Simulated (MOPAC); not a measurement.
Input file for MOPAC: PM6 on CF, 2S+1 = 2, a spin state set in the input, which need not be the lowest, a point of a bond scan (R = 1.211 Å).

```
PM6 1SCF PRECISE CHARGE=0 UHF MS=0.5 THREADS=1
CF

C      0.00000000 1     0.00000000 1     0.00000000 1
F      0.00000000 1     0.00000000 1     1.21118800 1
```

Output:

```
*******************************************************************************
 **                                                                           **
 **                              MOPAC v23.2.5                                **
 **                                                                           **
 *******************************************************************************
 ** MOPAC's Digital Object Identifier: https://doi.org/10.5281/zenodo.6511958 **
 **                                                                           **
 ** Please cite the open-source release paper for use of this MOPAC version:  **
 ** J. E. Moussa and J. J. P. Stewart (2026)                                  **
 ** MOPAC: An open-source semiempirical molecular orbital program             **
 ** J. Open Source Softw., 11(119), 8025, https://doi.org/10.21105/joss.08025 **
 *******************************************************************************

                              PM6 CALCULATION RESULTS

 *******************************************************************************
 *  PM6        - The PM6 Hamiltonian to be used
 *  UHF        - UNRESTRICTED HARTREE-FOCK CALCULATION
 *
 *
 *
 *                 CHARGE ON SYSTEM = 0
 *
 *
 *
 *  MS=        - IN MECI, MAGNETIC COMPONENT OF SPIN =  0.5
 *  PRECISE    - TIGHTER CRITERIA TO BE USED
 *  1SCF       - DO 1 SCF AND THEN STOP
 *  THREADS=1  - MULTI-THREADING NOT USED
 *  T=         - A TIME OF 172800.0 SECONDS REQUESTED
 *  DUMP=N     - RESTART FILE WRITTEN EVERY 7200.0 SECONDS REQUESTED
 *******************************************************************************
PM6 1SCF PRECISE CHARGE=0 UHF MS=0.5 THREADS=1
 CF

   ATOM   CHEMICAL          X               Y               Z
  NUMBER   SYMBOL      (ANGSTROMS)     (ANGSTROMS)     (ANGSTROMS)

     1       C          0.00000000  *   0.00000000  *   0.00000000  *
     2       F          0.00000000  *   0.00000000  *   1.21118800  *



          CARTESIAN COORDINATES

    NO.       ATOM           X           Y           Z

     1         C          0.0000      0.0000      0.0000
     2         F          0.0000      0.0000      1.2112

 General Reference for PM6:
 "Optimization of Parameters for Semiempirical Methods V: Modification of NDDO Approximations
 and Application to 70 Elements", J. J. P. Stewart, J. Mol. Mod., 13, 1173-1213 (2007)
 URL: https://link.springer.com/article/10.1007/s00894-007-0233-4

           Empirical Formula: C F  =     2 atoms



      MOLECULAR POINT GROUP   :   C*v


          UHF CALCULATION, NO. OF ALPHA ELECTRONS =    6
                           NO. OF BETA  ELECTRONS =    5

 -------------------------------------------------------------------------------
 PM6 1SCF PRECISE CHARGE=0 UHF MS=0.5 THREADS=1
 CF



     1SCF WAS SPECIFIED, SO BFGS WAS NOT USED
     SCF FIELD WAS ACHIEVED


                              PM6 CALCULATION
                                                       MOPAC v23.2.5 Linux




          FINAL HEAT OF FORMATION =         49.29817 KCAL/MOL =     206.26353 KJ/MOL


          COSMO AREA              =         58.42 SQUARE ANGSTROMS
          COSMO VOLUME            =         40.81 CUBIC ANGSTROMS

          IONIZATION POTENTIAL    =          8.550742 EV
          ALPHA SOMO LUMO (EV)    =         -8.551  0.238
          BETA  SOMO LUMO (EV)    =        -12.878  0.832
          NO. OF ALPHA ELECTRONS  =          6
          NO. OF BETA  ELECTRONS  =          5
          MOLECULAR WEIGHT        =         31.0094         POINT GROUP:  C*v

          MOLECULAR DIMENSIONS (Angstroms)

            Atom       Atom       Distance
            F     2    C     1     1.21119
            F     2    C     1     0.00000
            C     1    F     2     0.00000


          SCF CALCULATIONS        =          1





   ATOM   CHEMICAL          X               Y               Z
  NUMBER   SYMBOL      (ANGSTROMS)     (ANGSTROMS)     (ANGSTROMS)

     1       C          0.00000000  *   0.00000000  *   0.00000000  *
     2       F          0.00000000  *   0.00000000  *   1.21118800  *

                             CARTESIAN COORDINATES

   1    C        0.000000000     0.000000000     0.000000000
   2    F        0.000000000     0.000000000     1.211188000


           Empirical Formula: C F  =     2 atoms



      MOLECULAR POINT GROUP   :   C*v


          ALPHA EIGENVALUES
 -43.35709 -21.72660 -17.96271 -17.40413 -13.38908  -8.55074   0.23840   4.25184


           BETA EIGENVALUES
 -43.27964 -21.43450 -17.71301 -17.41891 -12.87812   0.83207   1.92218   4.71259


              NET ATOMIC CHARGES AND DIPOLE CONTRIBUTIONS

  ATOM NO.   TYPE          CHARGE      No. of ELECS.   s-Pop       p-Pop
    1          C           0.178050        3.8220     1.84817     1.97378
    2          F          -0.178050        7.1780     1.94410     5.23395
 DIPOLE           X         Y         Z       TOTAL
 POINT-CHG.     0.000     0.000    -1.036     1.036
 HYBRID         0.000    -0.000     1.461     1.461
 SUM            0.000    -0.000     0.426     0.426


          ATOMIC ORBITAL ELECTRON POPULATIONS

     Atom    s        px        py        pz
    1  C   1.84817   1.05801   0.16384   0.75193
    2  F   1.94410   1.94199   1.83616   1.45581


                    (SZ)    =    0.500000
                    (S**2)  =    0.750998


          ATOMIC ORBITAL SPIN POPULATIONS

    Atom   Total    s     px     py     pz
         Atomic
    1  C  0.9735 -0.001  0.942  0.011  0.022
    2  F  0.0265  0.000  0.058 -0.011 -0.021

 **********************
 *                    *
 * JOB ENDED NORMALLY *
 *                    *
 **********************




 == MOPAC DONE ==
```

The run finished.

Cost: very roughly 0.020 core-seconds.
